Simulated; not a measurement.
# CHB (triplet): correlated methods under varied settings at distance B1–C2 = 2.171 Å

What do other methods and options give for CHB (triplet) at this geometry, and how long do they take?

Program: an electronic-structure code, Gaussian basis. Level of theory: the settings change from run to run. These are calculated values, not measurements.

12 further runs of the same task are left out: 1 for a known fault of the program, 8 that didn't finish, 3 set aside as unsound or not needed.

### 1 The system

The geometry derives from a PBE0/def2-TZVP stationary point (not a proven minimum). One bond is set to the value named and the two fragments are kept rigid.

3 atoms, charge 0, spin multiplicity 3.

Atoms are counted from 1 here; the program's logs count them from 0.

Bond lengths: C2–H3 1.071 Å.

### 2 HF/6-31G*

in.yaml

```yaml
crystal:
  periodic: [false, false, false]
  atoms:
    - {symbol: B, position_ang: [0.000000, 0.000000, 1.804267]}
    - {symbol: C, position_ang: [0.000000, 0.000000, -0.366733]}
    - {symbol: H, position_ang: [0.000000, 0.000000, -1.437535]}
basis:
  gaussian: {orbitals: "6-31G*"}
magnetization: {spin_polarized: false, initial_magnetization: 2}
hamiltonian: {xc: hf}
output: {orbitals: {seedname: orbitals}}
```

Run with:

```bash
$ dft run in.yaml --threads 1 --pin off --events-out ev --progress --plain --max-ram 2393MiB
```

Output:

```text
Functional definition: HF
  name "HF"
  cite "Fock, Z. Phys. 61, 126 (1930) doi:10.1007/BF01340294"
  parent pbe
  exchange = exact_x
  correlation = 0
314 factors; integrals over basis functions are off by at most 8.0e-4 eV
mean field evaluation 1: about -1708.7781 eV, gradient 1.3e1 eV
mean field evaluation 2: about -1708.7790 eV, gradient 1.3e1 eV
mean field evaluation 4: about -1709.6764 eV, gradient 5.0e0 eV
mean field evaluation 8: about -1709.8822 eV, gradient 2.6e-1 eV
mean field evaluation 16: about -1705.5451 eV, gradient 4.1e0 eV
mean field -1709.88271618 eV, -62.8370308195 hartree, gradient 9.7e-6 eV, S^2 2.000000; 0 other end points of the search recorded, 0 dependent functions left out
reference -1709.88271618 eV, -62.8370308195 hartree; 7, 5 occupied and 25, 27 virtual orbitals, 314 factors
Total energy: -1709.88271618 eV, -62.8370308195 hartree
```

Run time: 0.12 s. Hardware: 1 thread of Arm Neoverse V2, shared host.

### 3 NEVPT2(4,7)/cc-pVDZ

in.yaml: that of step 2 with these lines changed.

```diff
@@ -7,5 +7,5 @@
 basis:
-  gaussian: {orbitals: "6-31G*"}
+  gaussian: {orbitals: cc-pVDZ}
 magnetization: {spin_polarized: false, initial_magnetization: 2}
-hamiltonian: {xc: hf}
-output: {orbitals: {seedname: orbitals}}
+correlation: {method: sc_nevpt2, electrons: outside_noble_gas, active_space: {window: {electrons: 4, orbitals: 7}}}
+output: {forces: true}
```

The command is unchanged.

Output:

```text
Functional definition: HF
  name "HF"
  cite "Fock, Z. Phys. 61, 126 (1930) doi:10.1007/BF01340294"
  parent pbe
  exchange = exact_x
  correlation = 0
310 factors; integrals over basis functions are off by at most 1.2e-3 eV
mean field evaluation 1: about -1709.1296 eV, gradient 1.3e1 eV
mean field evaluation 2: about -1709.1298 eV, gradient 1.3e1 eV
mean field evaluation 4: about -1710.0257 eV, gradient 4.8e0 eV
mean field evaluation 8: about -1710.2212 eV, gradient 2.2e-1 eV
mean field evaluation 16: about -1706.4640 eV, gradient 3.0e-1 eV
mean field evaluation 32: about -1709.3947 eV, gradient 4.8e0 eV
mean field evaluation 64: about -1708.2954 eV, gradient 2.0e-5 eV
mean field -1710.22159852 eV, -62.8494845159 hartree, gradient 1.1e-6 eV, S^2 2.000000; 9 other end points of the search recorded, 0 dependent functions left out
reference -1710.22159852 eV, -62.8494845159 hartree; 7, 5 occupied and 26, 28 virtual orbitals, 310 factors
state -1711.84878197 eV, -62.9092824047 hartree
state -1711.84878197 eV, -62.9092824047 hartree; corrected -1714.58659207 eV, -63.0098950699 hartree
state -1711.57872903 eV, -62.8993581420 hartree
state -1711.57872903 eV, -62.8993581420 hartree; corrected -1714.84785665 eV, -63.0194963663 hartree
state -1711.57872903 eV, -62.8993581420 hartree; corrected -1714.84785665 eV, -63.0194963663 hartree
the orbitals are reached from a further start. From the first start the search ends at -1711.84862260 eV, -62.9092765477 hartree
the calculation of the forces begins
WARN: the results are in doubt because another end's mean lies 0.270 eV lower, and its corrected mean 0.261 eV higher
Total energy: -1714.84785665 eV, -63.0194963663 hartree
Atom 0 at     0.000000     0.000000     1.804267 Å, force     0.000000     0.000000    -4.193853 eV/Å
Atom 1 at     0.000000     0.000000    -0.366733 Å, force    -0.000000    -0.000000     5.455113 eV/Å
Atom 2 at     0.000000     0.000000    -1.437535 Å, force     0.000000     0.000000    -1.261261 eV/Å
Dipole moment:     0.000000    -0.000000     0.098245 e Å
In doubt: another end's mean lies 0.270 eV lower, and its corrected mean 0.261 eV higher
```

Wall time 1.1 s (1 thread of Arm Neoverse V2, shared host).

From the report: 112 determinants; active occupations 1.85, 1.00, 1.00, 0.06, 0.06, 0.02, 0.00. Mind the lines of doubt at the end of the log.

### 4 MP2 on ROHF/def2-SVPD

in.yaml

```yaml
crystal:
  periodic: [false, false, false]
  atoms:
    - {symbol: B, position_ang: [0.000000, 0.000000, 1.804267]}
    - {symbol: C, position_ang: [0.000000, 0.000000, -0.366733]}
    - {symbol: H, position_ang: [0.000000, 0.000000, -1.437535]}
basis:
  gaussian: {orbitals: def2-SVPD}
magnetization: {spin_polarized: false, initial_magnetization: 2}
correlation: {method: mp2, electrons: valence}
accuracy: high
```

Same command.

Output:

```text
Functional definition: HF
  name "HF"
  cite "Fock, Z. Phys. 61, 126 (1930) doi:10.1007/BF01340294"
  parent pbe
  exchange = exact_x
  correlation = 0
914 factors; integrals over basis functions are off by at most 3.3e-9 eV
mean field evaluation 1: about -1707.4202 eV, gradient 1.3e1 eV
mean field evaluation 2: about -1707.4208 eV, gradient 1.3e1 eV
mean field evaluation 4: about -1708.3604 eV, gradient 4.8e0 eV
mean field evaluation 8: about -1708.5471 eV, gradient 2.7e-1 eV
mean field evaluation 16: about -1704.0868 eV, gradient 8.8e0 eV
mean field evaluation 32: about -1706.5355 eV, gradient 9.1e-9 eV
mean field evaluation 64: about -1706.8270 eV, gradient 2.1e0 eV
mean field -1708.54782599 eV, -62.7879745097 hartree, gradient 2.8e-8 eV, S^2 2.000000; 9 other end points of the search recorded, 0 dependent functions left out
mean field evaluation 96: about -1708.4874 eV, gradient 5.4e0 eV
mean field evaluation 128: about -1707.9024 eV, gradient 9.8e-1 eV
2 core orbitals not correlated: weight in the atoms' cores, before any rotation towards them, 1.000 or more for the frozen orbitals, at most 0.000 for the correlated occupied ones
reference -1708.54782599 eV, -62.7879745097 hartree; 5, 3 occupied and 41, 43 virtual orbitals, 914 factors
second order -4.19836573 eV of doubles, -0.13967886 eV of singles
Total energy: -1712.88587058 eV, -62.9473947082 hartree
```

Wall time 1.1 s (1 thread of Arm Neoverse V2, shared host).

### 5 NEVPT2(2,8)/cc-pVDZ

in.yaml: that of step 4 with these lines changed.

```diff
@@ -7,5 +7,5 @@
 basis:
-  gaussian: {orbitals: def2-SVPD}
+  gaussian: {orbitals: cc-pVDZ}
 magnetization: {spin_polarized: false, initial_magnetization: 2}
-correlation: {method: mp2, electrons: valence}
+correlation: {method: sc_nevpt2, electrons: valence, active_space: {window: {electrons: 2, orbitals: 8}}}
 accuracy: high
```

Same command.

Output:

```text
Functional definition: HF
  name "HF"
  cite "Fock, Z. Phys. 61, 126 (1930) doi:10.1007/BF01340294"
  parent pbe
  exchange = exact_x
  correlation = 0
634 factors; integrals over basis functions are off by at most 2.8e-9 eV
mean field evaluation 1: about -1709.1296 eV, gradient 1.3e1 eV
mean field evaluation 2: about -1709.1298 eV, gradient 1.3e1 eV
mean field evaluation 4: about -1710.0257 eV, gradient 4.8e0 eV
mean field evaluation 8: about -1710.2212 eV, gradient 2.2e-1 eV
mean field evaluation 16: about -1705.6501 eV, gradient 9.0e0 eV
mean field evaluation 32: about -1708.2954 eV, gradient 1.9e-8 eV
mean field evaluation 64: about -1706.4654 eV, gradient 2.7e-2 eV
mean field evaluation 96: about -1710.2216 eV, gradient 2.7e-8 eV
mean field -1710.22160877 eV, -62.8494848925 hartree, gradient 2.7e-8 eV, S^2 2.000000; 9 other end points of the search recorded, 0 dependent functions left out
reference -1710.22160877 eV, -62.8494848925 hartree; 7, 5 occupied and 26, 28 virtual orbitals, 634 factors
state -1710.48113809 eV, -62.8590224189 hartree
state -1710.48113809 eV, -62.8590224189 hartree; corrected -1714.39921551 eV, -63.0030091086 hartree
Total energy: -1714.39921551 eV, -63.0030091086 hartree
```

Run time: 3.4 s. Hardware: 1 thread of Arm Neoverse V2, shared host.

From the report: 20 determinants; active occupations 0.99, 0.99, 0.01, 0.01, 0.00, 0.00, 0.00, 0.00.

(Continued in part 2 of 2.)
